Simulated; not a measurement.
# NH (triplet): correlated methods under varied settings

Aim: run NH (triplet) at one geometry under a spread of methods and options, and see what each costs and gives.

Method: the settings change from run to run; program: unnamed code, Gaussian basis.

12 further runs of the same task are left out: 3 that didn't finish, 9 set aside as unsound or not needed.

## Step 1: The system

The geometry is an MP2(full)/6-31G* stationary point (not a proven minimum).

2 atoms, charge 0, spin multiplicity 3.

Atoms are counted from 1 here; the program's logs count them from 0.

Bond lengths: N1–H2 1.039 Å.

## Step 2: NEVPT2(4,5)/6-31G

File in.yaml:

```yaml
crystal:
  periodic: [false, false, false]
  atoms:
    - {symbol: N, position_ang: [0.000000, 0.000000, 0.000000]}
    - {symbol: H, position_ang: [0.000000, 0.000000, 1.039430]}
basis:
  gaussian: {orbitals: 6-31G}
magnetization: {spin_polarized: false, initial_magnetization: 2}
correlation: {method: sc_nevpt2, electrons: outside_noble_gas, active_space: {window: {electrons: 4, orbitals: 5}, states: [{multiplicity: 3, weights: [1, 1]}, {multiplicity: 5, weights: [1]}], root: 0}}
```

Launch:

```sh
dft run in.yaml --threads 1 --pin off --events-out ev --progress --plain --max-ram 2502MiB
```

Output:

```text
Functional definition: HF
  name "HF"
  cite "Fock, Z. Phys. 61, 126 (1930) doi:10.1007/BF01340294"
  parent pbe
  exchange = exact_x
  correlation = 0
237 factors; integrals over basis functions are off by at most 2.0e-8 eV
mean field evaluation 1: about -1494.6384 eV, gradient 8.6e0 eV
mean field evaluation 2: about -1494.6379 eV, gradient 8.6e0 eV
mean field evaluation 4: about -1494.9469 eV, gradient 4.9e-1 eV
mean field evaluation 8: about -1494.9479 eV, gradient 6.2e-4 eV
mean field -1494.94793045 eV, -54.9383231318 hartree, gradient 5.3e-6 eV, S^2 2.000000; 0 other end points of the search recorded, 0 dependent functions left out
reference -1494.94793045 eV, -54.9383231318 hartree; 5, 3 occupied and 6, 8 virtual orbitals, 237 factors
state -1495.11927173 eV, -54.9446198077 hartree
state -1491.43824501 eV, -54.8093445709 hartree
state -1495.11927173 eV, -54.9446198077 hartree; corrected -1496.63638350 eV, -55.0003726370 hartree
state -1491.43824501 eV, -54.8093445709 hartree; corrected -1492.84599451 eV, -54.8610784107 hartree
state -1486.59911003 eV, -54.6315096405 hartree
state -1486.59911003 eV, -54.6315096405 hartree; corrected -1487.71898386 eV, -54.6726642446 hartree
Total energy: -1496.63638350 eV, -55.0003726370 hartree
```

Run time: 0.24 s. Hardware: 1 thread of Intel Xeon Platinum 8488C, shared host.

From the report: 24 determinants; active occupations (of the averaged states) 1.33, 1.32, 1.00, 0.34, 0.01.

## Step 3: MP2 on ROHF/6-31G

File in.yaml:

```yaml
crystal:
  periodic: [false, false, false]
  atoms:
    - {symbol: N, position_ang: [0.000000, 0.000000, 0.000000]}
    - {symbol: H, position_ang: [0.000000, 0.000000, 1.039430]}
basis:
  gaussian: {orbitals: 6-31G}
magnetization: {spin_polarized: false, initial_magnetization: 2}
correlation: {method: mp2, electrons: outside_noble_gas}
scf: {lower_state_search: off}
output: {forces: true}
```

Launched as before.

Output, shortened:

```text
Functional definition: HF
  name "HF"
  cite "Fock, Z. Phys. 61, 126 (1930) doi:10.1007/BF01340294"
  parent pbe
[...]
164 factors; integrals over basis functions are off by at most 3.8e-4 eV
[...]
mean field -1494.94795454 eV, -54.9383240171 hartree, gradient 5.3e-6 eV, S^2 2.000000; 0 other end points of the search recorded, 0 dependent functions left out
1 core orbitals not correlated: weight in the atoms' cores, before any rotation towards them, 1.000 or more for the frozen orbitals, at most 0.000 for the correlated occupied ones
reference -1494.94795454 eV, -54.9383240171 hartree; 4, 2 occupied and 6, 8 virtual orbitals, 164 factors
second order -1.55068125 eV of doubles, -0.06492590 eV of singles
[...]
Total energy: -1496.56356169 eV, -54.9976964849 hartree
Atom 0 at     0.000000     0.000000     0.000000 Å, force     0.000000     0.000000    -0.422098 eV/Å
Atom 1 at     0.000000     0.000000     1.039430 Å, force     0.000000    -0.000000     0.422098 eV/Å
Dipole moment:     0.000000    -0.000000     0.387697 e Å
Checks for a lower state left out: starts, cluster_reference, orbital_swaps, neighbouring_geometries, increment
```

Run time: 0.12 s. Hardware: 1 thread of Intel Xeon Platinum 8488C, shared host.

## Step 4: CCSDT(Q) on UHF/6-31G*

File in.yaml:

```yaml
crystal:
  periodic: [false, false, false]
  atoms:
    - {symbol: N, position_ang: [0.000000, 0.000000, 0.000000]}
    - {symbol: H, position_ang: [0.000000, 0.000000, 1.039430]}
basis:
  gaussian: {orbitals: "6-31G*"}
magnetization: {spin_polarized: true, initial_magnetization: 2}
correlation: {method: ccsdt_q, electrons: valence}
```

The command is unchanged.

Output, shortened:

```text
Functional definition: HF
  name "HF"
  cite "Fock, Z. Phys. 61, 126 (1930) doi:10.1007/BF01340294"
  parent pbe
[...]
265 factors; integrals over basis functions are off by at most 3.3e-8 eV
[...]
mean field -1495.51702888 eV, -54.9592371134 hartree, gradient 4.8e-6 eV, S^2 2.014359; 1 other end points of the search recorded, 0 dependent functions left out
1 core orbitals not correlated: weight in the atoms' cores, before any rotation towards them, 1.000 or more for the frozen orbitals, at most 0.000 for the correlated occupied ones
reference -1495.51702888 eV, -54.9592371134 hartree; 4, 2 occupied and 12, 14 virtual orbitals, 265 factors
second order -2.70864784 eV of doubles, -0.00000000 eV of singles
cycle   1  -3.09712402 eV  change   -3.9e-1 eV  update   3.7e-2
[...]
cycle  12  -3.27420609 eV  change    5.1e-7 eV  update   4.8e-7
perturbative correction -0.00308726 eV, -0.0001134548 hartree
Total energy: -1498.79432223 eV, -55.0796754226 hartree
```

It took 1.4 s on 1 thread of Intel Xeon Platinum 8488C, shared host.

From the report: ⟨S²⟩ of the determinant 2.014 (pure triplet: 2.00); correlation -3.2773 eV; T1 0.008; largest double amplitude 0.05.

## Step 5: CCSDT(Q)/B/x2c-TZVPPall

File in.yaml:

```yaml
crystal:
  periodic: [false, false, false]
  atoms:
    - {symbol: N, position_ang: [0.000000, 0.000000, 0.000000]}
    - {symbol: H, position_ang: [0.000000, 0.000000, 1.039430]}
basis:
  gaussian: {orbitals: x2c-TZVPPall}
magnetization: {spin_polarized: true, initial_magnetization: 2}
hamiltonian: {xc: {name: PBE}, pseudopotentials: {relativity: none}}
correlation: {method: ccsdt_q_b, electrons: outside_noble_gas}
output: {forces: true}
```

The command is unchanged.

Output, shortened:

```text
Functional definition: PBE
  name "PBE"
  cite "Perdew, Burke & Ernzerhof, Phys. Rev. Lett. 77, 3865 (1996) doi:10.1103/PhysRevLett.77.3865"
  parent pbe
[...]
500 factors; integrals over basis functions are off by at most 1.7e-7 eV
[...]
mean field -1501.27980688 eV, -55.1710152988 hartree, gradient 2.3e-6 eV, S^2 2.004904; 0 other end points of the search recorded, 0 dependent functions left out
1 core orbitals not correlated: weight in the atoms' cores, before any rotation towards them, 1.000 or more for the frozen orbitals, at most 0.000 for the correlated occupied ones
reference -1495.93754003 eV, -54.9746906133 hartree; 4, 2 occupied and 40, 42 virtual orbitals, 500 factors
second order -3.83530611 eV of doubles, -0.12885387 eV of singles
cycle   1  -4.27001610 eV  change   -3.1e-1 eV  update   3.9e-2
[...]
cycle  15  -4.50673854 eV  change    2.4e-7 eV  update   1.5e-7
perturbative correction -0.00328166 eV, -0.0001205987 hartree
[...]
WARN: the results are in doubt because the basis set is contracted for relativity, which is off
Total energy: -1500.44756023 eV, -55.1404307985 hartree
Atom 0 at     0.000000     0.000000     0.000000 Å, force    -0.000000    -0.000000     0.005161 eV/Å
Atom 1 at     0.000000     0.000000     1.039430 Å, force     0.000000     0.000000    -0.005161 eV/Å
Dipole moment:    -0.000000    -0.000000     0.325477 e Å
In doubt: the basis set is contracted for relativity, which is off
```

It took 82 s on 1 thread of Intel Xeon Platinum 8488C, shared host; peak memory 1.3 GiB.

From the report: ⟨S²⟩ of the determinant 2.005 (pure triplet: 2.00); correlation -4.5100 eV; T1 0.011; largest double amplitude 0.04. The orbitals are Kohn-Sham ones, so correlation energy and T1 don't compare with those on Hartree-Fock orbitals. Mind the lines of doubt at the end of the log.

## Step 6: The runs in one table

Where basis and cores are those of an earlier FCI/6-31G run (-1496.9569 eV), and the state is the same kind, the miss against it is given. † marks a result that the program doubts.

```
                                        level         correlated  functions  energy (eV)  from FCI (meV)    time
NEVPT2(4,5)/6-31G (lowest root of an average)  outside noble gas         11   -1496.6364                  0.24 s
                            MP2 on ROHF/6-31G  outside noble gas         11   -1496.5636           393.3  0.12 s
                       CCSDT(Q) on UHF/6-31G*            valence         17   -1498.7943                   1.4 s
  CCSDT(Q)/B/x2c-TZVPPall (on PBE orbitals) †  outside noble gas         45   -1500.4476                    82 s
```

## Step 7: Outcome

```
quantity                                              value
    runs                                                  4
quickest                          MP2 on ROHF/6-31G, 0.12 s
 slowest  CCSDT(Q)/B/x2c-TZVPPall (on PBE orbitals) †, 82 s
```

**Reading.** Total energies in different bases, with other cores or another treatment of relativity can't be set against each other. CCSDT(Q)/B/x2c-TZVPPall (on PBE orbitals) † took 684 times as long as MP2 on ROHF/6-31G; the jobs differ in more than the method.
